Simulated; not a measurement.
# NH (triplet): one geometry, many settings

What do other methods and options give for NH (triplet) at this geometry, and how long do they take?

The runs use an electronic-structure code, Gaussian basis; the settings change from run to run.

21 further runs of the same task are left out: 9 that didn't finish, 12 set aside as unsound or not needed.

**1. The geometry**

The geometry is a PBE0/def2-TZVP stationary point (not a proven minimum).

2 atoms, charge 0, spin multiplicity 3.

Atoms are counted from 1 here; the program's logs count them from 0.

Bond lengths: N1–H2 1.040 Å.

**2. BCCD(T) on ROHF/6-31++G****

The input, in.yaml:

```yaml
crystal:
  periodic: [false, false, false]
  atoms:
    - {symbol: N, position_ang: [0.000000, 0.000000, 0.000000]}
    - {symbol: H, position_ang: [0.000000, 0.000000, 1.039652]}
basis:
  gaussian: {orbitals: "6-31++G**"}
magnetization: {spin_polarized: false, initial_magnetization: 2}
correlation: {method: bccd_t, electrons: all, diis_vectors: 12}
scf: {lower_state_search: off}
```

Run with:

```
> dft run in.yaml --threads 1 --pin off --events-out ev --progress --plain --max-ram 2393MiB
```

What it wrote:

```text
Functional definition: HF
  name "HF"
  cite "Fock, Z. Phys. 61, 126 (1930) doi:10.1007/BF01340294"
  parent pbe
  exchange = exact_x
  correlation = 0
these checks for a lower state are left out or cut short: stability, starts, cluster_reference, orbital_swaps, neighbouring_geometries, increment
233 factors; integrals over basis functions are off by at most 7.8e-4 eV
mean field evaluation 1: about -1495.1022 eV, gradient 8.9e0 eV
mean field evaluation 2: about -1495.1020 eV, gradient 8.9e0 eV
mean field evaluation 4: about -1495.4733 eV, gradient 9.5e-1 eV
mean field evaluation 8: about -1495.4799 eV, gradient 6.7e-6 eV
mean field -1495.47991840 eV, -54.9578733285 hartree, gradient 6.7e-7 eV, S^2 2.000000; 0 other end points of the search recorded, 0 dependent functions left out
reference -1495.47991840 eV, -54.9578733285 hartree; 5, 3 occupied and 20, 22 virtual orbitals, 233 factors
second order -3.07454724 eV of doubles, -0.11872729 eV of singles
cycle   1  -3.60609713 eV  change   -4.1e-1 eV  update   3.6e-2
cycle   2  -3.71396365 eV  change   -1.1e-1 eV  update   1.3e-2
cycle   3  -3.72005911 eV  change   -6.1e-3 eV  update   4.5e-3
cycle   4  -3.71918539 eV  change    8.7e-4 eV  update   1.8e-3
cycle   5  -3.71978103 eV  change   -6.0e-4 eV  update   7.4e-4
cycle   6  -3.72003834 eV  change   -2.6e-4 eV  update   2.5e-4
cycle   7  -3.72014306 eV  change   -1.0e-4 eV  update   9.9e-5
cycle   8  -3.72016010 eV  change   -1.7e-5 eV  update   4.2e-5
cycle   9  -3.72015676 eV  change    3.3e-6 eV  update   1.3e-5
cycle  10  -3.72015796 eV  change   -1.2e-6 eV  update   5.0e-6
perturbative correction -0.05179552 eV, -0.0019034502 hartree
Total energy: -1499.25187188 eV, -55.0964900622 hartree
Checks for a lower state left out: stability, starts, cluster_reference, orbital_swaps, neighbouring_geometries, increment
```

Run time: 0.36 s. Hardware: 1 thread of Arm Neoverse V2, shared host.

From the report: correlation -3.7720 eV; largest double amplitude 0.05.

**3. MP2 on UHF/aug-cc-pVDZ**

The input, in.yaml:

```yaml
crystal:
  periodic: [false, false, false]
  atoms:
    - {symbol: N, position_ang: [0.000000, 0.000000, 0.000000]}
    - {symbol: H, position_ang: [0.000000, 0.000000, 1.039652]}
basis:
  gaussian: {orbitals: aug-cc-pVDZ}
magnetization: {spin_polarized: true, initial_magnetization: 2}
correlation: {method: mp2, electrons: valence}
```

The command is unchanged.

What it wrote:

```text
Functional definition: HF
  name "HF"
  cite "Fock, Z. Phys. 61, 126 (1930) doi:10.1007/BF01340294"
  parent pbe
  exchange = exact_x
  correlation = 0
315 factors; integrals over basis functions are off by at most 9.1e-4 eV
mean field evaluation 1: about -1495.4830 eV, gradient 7.8e0 eV
mean field evaluation 2: about -1495.4830 eV, gradient 7.8e0 eV
mean field evaluation 4: about -1495.8581 eV, gradient 7.1e-1 eV
mean field evaluation 8: about -1495.8627 eV, gradient 3.8e-4 eV
mean field -1495.86269169 eV, -54.9719399874 hartree, gradient 1.6e-6 eV, S^2 2.016105; 0 other end points of the search recorded, 0 dependent functions left out
1 core orbitals not correlated: weight in the atoms' cores, before any rotation towards them, 1.000 or more for the frozen orbitals, at most 0.000 for the correlated occupied ones
reference -1495.86269169 eV, -54.9719399874 hartree; 4, 2 occupied and 27, 29 virtual orbitals, 315 factors
second order -3.01023131 eV of doubles, -0.00000000 eV of singles
Total energy: -1498.87292300 eV, -55.0825639478 hartree
```

Wall time 0.12 s (1 thread of Arm Neoverse V2, shared host).

From the report: ⟨S²⟩ of the determinant 2.016 (pure triplet: 2.00).

**4. BCCD/cc-pVTZ-DK**

The input, in.yaml:

```yaml
crystal:
  periodic: [false, false, false]
  atoms:
    - {symbol: N, position_ang: [0.000000, 0.000000, 0.000000]}
    - {symbol: H, position_ang: [0.000000, 0.000000, 1.039652]}
basis:
  gaussian: {orbitals: cc-pVTZ-DK}
magnetization: {spin_polarized: true, initial_magnetization: 2}
hamiltonian: {xc: {name: r2SCAN}}
correlation: {method: bccd, electrons: valence}
scf: {lower_state_search: light}
```

The command is unchanged.

What it wrote (excerpt; [...] marks lines left out):

```text
Functional definition: r2SCAN
  name "r2SCAN"
  cite "Furness, Kaplan, Ning, Perdew & Sun, J. Phys. Chem. Lett. 11, 8208 (2020) doi:10.1021/acs.jpclett.0c02405"
  cite "Furness, Kaplan, Ning, Perdew & Sun, J. Phys. Chem. Lett. 11, 9248 (2020) doi:10.1021/acs.jpclett.0c03077"
  parent r2scan
[...]
257 factors; integrals over basis functions are off by at most 1.0e-3 eV
[...]
mean field -1503.20498626 eV, -55.2417643363 hartree, gradient 4.8e-6 eV, S^2 2.008391; 0 other end points of the search recorded, 0 dependent functions left out
1 core orbitals not correlated: weight in the atoms' cores, before any rotation towards them, 1.000 or more for the frozen orbitals, at most 0.000 for the correlated occupied ones
reference -1496.81251853 eV, -55.0068454800 hartree; 4, 2 occupied and 39, 41 virtual orbitals, 257 factors
second order -3.80908044 eV of doubles, -0.06168942 eV of singles
cycle   1  -4.19369940 eV  change   -3.2e-1 eV  update   3.3e-2
[...]
cycle  10  -4.31463220 eV  change   -1.2e-6 eV  update   1.9e-6
Total energy: -1501.12715073 eV, -55.1654052888 hartree
Relativity: scalar
```

Run time: 1.3 s. Hardware: 1 thread of Arm Neoverse V2, shared host.

From the report: ⟨S²⟩ of the determinant 2.008 (pure triplet: 2.00); correlation -4.3146 eV; largest double amplitude 0.04.

**5. MP2 on UHF/def2-SVP**

The input, in.yaml:

```yaml
crystal:
  periodic: [false, false, false]
  atoms:
    - {symbol: N, position_ang: [0.000000, 0.000000, 0.000000]}
    - {symbol: H, position_ang: [0.000000, 0.000000, 1.039652]}
basis:
  gaussian: {orbitals: def2-SVP}
magnetization: {spin_polarized: true, initial_magnetization: 2}
correlation: {method: mp2, electrons: all}
accuracy: high
output: {forces: true}
```

Launched as before.

What it wrote:

```text
Functional definition: HF
  name "HF"
  cite "Fock, Z. Phys. 61, 126 (1930) doi:10.1007/BF01340294"
  parent pbe
  exchange = exact_x
  correlation = 0
341 factors; integrals over basis functions are off by at most 3.0e-9 eV
mean field evaluation 1: about -1493.9566 eV, gradient 7.8e0 eV
mean field evaluation 2: about -1493.9569 eV, gradient 7.8e0 eV
mean field evaluation 4: about -1494.2969 eV, gradient 5.7e-1 eV
mean field evaluation 8: about -1494.2999 eV, gradient 1.5e-7 eV
mean field -1494.29990803 eV, -54.9145087473 hartree, gradient 4.7e-8 eV, S^2 2.014688; 0 other end points of the search recorded, 0 dependent functions left out
reference -1494.29990803 eV, -54.9145087473 hartree; 5, 3 occupied and 14, 16 virtual orbitals, 341 factors
second order -2.87222327 eV of doubles, -0.00000000 eV of singles
the calculation of the forces begins
Total energy: -1497.17213130 eV, -55.0200610056 hartree
Atom 0 at     0.000000     0.000000     0.000000 Å, force     0.000000    -0.000000     0.026746 eV/Å
Atom 1 at     0.000000     0.000000     1.039652 Å, force    -0.000000     0.000000    -0.026746 eV/Å
Dipole moment:    -0.000000    -0.000000     0.344301 e Å
```

Run time: 0.15 s. Hardware: 1 thread of Arm Neoverse V2, shared host.

From the report: ⟨S²⟩ of the determinant 2.015 (pure triplet: 2.00).

**6. BCCD/STO-3G**

The input, in.yaml:

```yaml
crystal:
  periodic: [false, false, false]
  atoms:
    - {symbol: N, position_ang: [0.000000, 0.000000, 0.000000]}
    - {symbol: H, position_ang: [0.000000, 0.000000, 1.039652]}
basis:
  gaussian: {orbitals: STO-3G}
magnetization: {spin_polarized: false, initial_magnetization: 2}
hamiltonian: {xc: {name: r2SCAN}}
correlation: {method: bccd, electrons: valence}
accuracy: high
scf: {lower_state_search: off}
output: {forces: true}
```

The command is unchanged.

What it wrote (excerpt; [...] marks lines left out):

```text
Functional definition: r2SCAN
  name "r2SCAN"
  cite "Furness, Kaplan, Ning, Perdew & Sun, J. Phys. Chem. Lett. 11, 8208 (2020) doi:10.1021/acs.jpclett.0c02405"
  cite "Furness, Kaplan, Ning, Perdew & Sun, J. Phys. Chem. Lett. 11, 9248 (2020) doi:10.1021/acs.jpclett.0c03077"
  parent r2scan
[...]
77 factors; integrals over basis functions are off by at most 1.1e-8 eV
[...]
mean field -1482.27324673 eV, -54.4725370965 hartree, gradient 5.3e-10 eV, S^2 2.000000; 0 other end points of the search recorded, 0 dependent functions left out
1 core orbitals not correlated: weight in the atoms' cores, before any rotation towards them, 1.000 or more for the frozen orbitals, at most 0.000 for the correlated occupied ones
reference -1476.41201100 eV, -54.2571406561 hartree; 4, 2 occupied and 1, 3 virtual orbitals, 77 factors
second order -0.41104868 eV of doubles, -0.07209275 eV of singles
cycle   1  -0.66525064 eV  change   -1.8e-1 eV  update   3.3e-2
[...]
cycle  16  -0.75801962 eV  change   7.4e-11 eV  update  5.8e-10
[...]
Total energy: -1477.17003062 eV, -54.2849973633 hartree
Atom 0 at     0.000000     0.000000     0.000000 Å, force     0.000000     0.000000    -3.495884 eV/Å
Atom 1 at     0.000000     0.000000     1.039652 Å, force     0.000000    -0.000000     3.495884 eV/Å
Dipole moment:    -0.000000    -0.000000     0.257971 e Å
Checks for a lower state left out: starts, cluster_reference, orbital_swaps, neighbouring_geometries, increment
```

It took 1.5 s on 1 thread of Arm Neoverse V2, shared host.

From the report: correlation -0.7580 eV; largest double amplitude 0.09.

**7. MRCISD+Q(relaxed)(4,7)/cc-pVDZ**

The input, in.yaml:

```yaml
crystal:
  periodic: [false, false, false]
  atoms:
    - {symbol: N, position_ang: [0.000000, 0.000000, 0.000000]}
    - {symbol: H, position_ang: [0.000000, 0.000000, 1.039652]}
basis:
  gaussian: {orbitals: cc-pVDZ}
magnetization: {spin_polarized: false, initial_magnetization: 2}
correlation: {method: fic_mrcisd_q_relaxed, electrons: outside_noble_gas, active_space: {window: {electrons: 4, orbitals: 7}, states: [{multiplicity: 3, weights: [1, 1, 0.5, 1]}, {multiplicity: 5, weights: [1]}]}}
accuracy: high
```

Launched as before.

What it wrote (excerpt; [...] marks lines left out):

```text
Functional definition: HF
  name "HF"
  cite "Fock, Z. Phys. 61, 126 (1930) doi:10.1007/BF01340294"
  parent pbe
[...]
329 factors; integrals over basis functions are off by at most 1.8e-9 eV
[...]
mean field -1495.52501143 eV, -54.9595304669 hartree, gradient 6.3e-8 eV, S^2 2.000000; 0 other end points of the search recorded, 0 dependent functions left out
reference -1495.52501143 eV, -54.9595304669 hartree; 5, 3 occupied and 14, 16 virtual orbitals, 329 factors
state -1496.37224244 eV, -54.9906656322 hartree
state -1492.34452057 eV, -54.8426495833 hartree
state -1492.33825983 eV, -54.8424195057 hartree
state -1486.90776033 eV, -54.6428523297 hartree
contracted CI cycle   1: correlation 0.00000000 eV, 0.0000000000 hartree, residual 1.55e1 eV
contracted CI cycle   2: correlation -2.61300380 eV, -0.0960261184 hartree, residual 2.33e0 eV
[...]
contracted CI cycle   6: correlation -2.42945732 eV, -0.0892809097 hartree, residual 5.16e-2 eV
contracted CI cycle   7: correlation -2.42949603 eV, -0.0892823321 hartree, residual 1.36e-2 eV
contracted CI cycle   8: correlation -2.42949891 eV, -0.0892824381 hartree, residual 3.78e-3 eV
contracted CI cycle   9: correlation -2.42949912 eV, -0.0892824458 hartree, residual 1.07e-3 eV
contracted CI cycle  10: correlation -2.42949913 eV, -0.0892824464 hartree, residual 3.67e-4 eV
contracted CI cycle  11: correlation -2.42949914 eV, -0.0892824465 hartree, residual 1.30e-4 eV
contracted CI cycle  12: correlation -2.42949914 eV, -0.0892824465 hartree, residual 3.17e-5 eV
contracted CI cycle  13: correlation -2.42949914 eV, -0.0892824465 hartree, residual 8.11e-6 eV
contracted CI cycle  14: correlation -2.42949914 eV, -0.0892824465 hartree, residual 2.34e-6 eV
state -1487.69105816 eV, -54.6716379941 hartree; corrected -1490.21466691 eV, -54.7643789052 hartree
Total energy: -1493.76759889 eV, -54.8949467473 hartree
```

Run time: 3.7 s. Hardware: 1 thread of Arm Neoverse V2, shared host.

From the report: 112 determinants; active occupations (of the averaged states) 1.42, 1.21, 0.89, 0.45, 0.01, 0.01, 0.01.

**8. The runs in one table**

Where basis and cores are those of an earlier FCI/aug-cc-pVDZ run (-1499.5152 eV), and the state is the same kind, the miss against it is given.

```
                                                  level         correlated  functions  energy (eV)  from FCI (meV)    time
                              BCCD(T) on ROHF/6-31++G**                all         25   -1499.2519                  0.36 s
                                 MP2 on UHF/aug-cc-pVDZ            valence         32   -1498.8729           642.3  0.12 s
                   BCCD/cc-pVTZ-DK (on r2SCAN orbitals)            valence         44   -1501.1272                   1.3 s
                                    MP2 on UHF/def2-SVP                all         19   -1497.1721                  0.15 s
                       BCCD/STO-3G (on r2SCAN orbitals)            valence          6   -1477.1700                   1.5 s
MRCISD+Q(relaxed)(4,7)/cc-pVDZ (mean of several states)  outside noble gas         19   -1493.7676                   3.7 s
```

**9. What came out**

| quantity | value |
| --- | --- |
| runs | 6 |
| quickest | MP2 on UHF/aug-cc-pVDZ, 0.12 s |
| slowest | MRCISD+Q(relaxed)(4,7)/cc-pVDZ (mean of several states), 3.7 s |

What this shows: Total energies in different bases, with other cores or another treatment of relativity can't be set against each other. MRCISD+Q(relaxed)(4,7)/cc-pVDZ (mean of several states) took 31 times as long as MP2 on UHF/aug-cc-pVDZ; the jobs differ in more than the method.
